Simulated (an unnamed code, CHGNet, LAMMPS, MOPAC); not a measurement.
How well does each level of theory give the equilibrium lattice constant a of zinc-blende CdS (metastable phase)?

Reference value: 5.832 Å (measured, room temperature, no zero-point or thermal correction, sources range from 5.818 to 5.832; as tabulated in arXiv:1206.3780).

| level (code) | value (Å) | difference (%) |
|---|---|---|
| Stillinger–Weber CdTeZnSeHgS0.sw (LAMMPS) | 5.835 | +0.05 |
| PM7 semi-empirical Hartree-Fock (MOPAC) (MOPAC) | 5.916 | +1.44 |
| CHGNet-r²SCAN (CHGNet) | 5.890 | +0.99 |
| LDA (unnamed code) | 5.757 | -1.29 |
| PBE (unnamed code) | 5.927 | +1.63 |
| PBEsol (unnamed code) | 5.824 | -0.14 |
| PBE-D3(BJ) (unnamed code) | 5.853 | +0.36 |
| rVV10 (unnamed code) | 5.934 | +1.75 |
| r²SCAN (unnamed code) | 5.878 | +0.79 |
| r²SCAN-D4 (unnamed code) | 5.856 | +0.41 |
| HSE06 (unnamed code) | 5.886 | +0.93 |
| PBE0 (unnamed code) | 5.881 | +0.84 |

Leaving aside Stillinger–Weber CdTeZnSeHgS0.sw, which can be fitted to such values or carry a doubt: The reference is not for a static lattice or low temperature, so close values are not ranked against it. Off by more than 1.25 % (a bound picked here): PM7 semi-empirical Hartree-Fock (MOPAC) (+1.44 %), LDA (-1.29 %), PBE (+1.63 %), rVV10 (+1.75 %).

The reference has no zero-point or thermal correction, while the calculations are for a static lattice, so the differences are not the levels' errors alone. A static lattice is as a rule a little smaller than the measured one.  Stillinger–Weber CdTeZnSeHgS0.sw: the potential file covers more elements than this solid holds. PM7 semi-empirical Hartree-Fock (MOPAC): the method was fitted mainly to molecules. PM7 semi-empirical Hartree-Fock (MOPAC): the run uses a supercell at the zone centre in place of a k mesh. Cutoffs and k meshes differ between the levels. The unnamed code's density-functional and Hartree–Fock values are scalar-relativistic unless marked +SOC, with PAW data made under PBE.

Empirical potentials (Stillinger–Weber CdTeZnSeHgS0.sw) are fitted to chosen data, which need not cover the solid at hand: agreement can be built in, and what lay outside the fit can be far off. Machine-learned potentials (CHGNet-r²SCAN) are trained on DFT data, which may include these solids.

Differences are worked out from the printed values.

The unnamed code is a program for electronic structure.
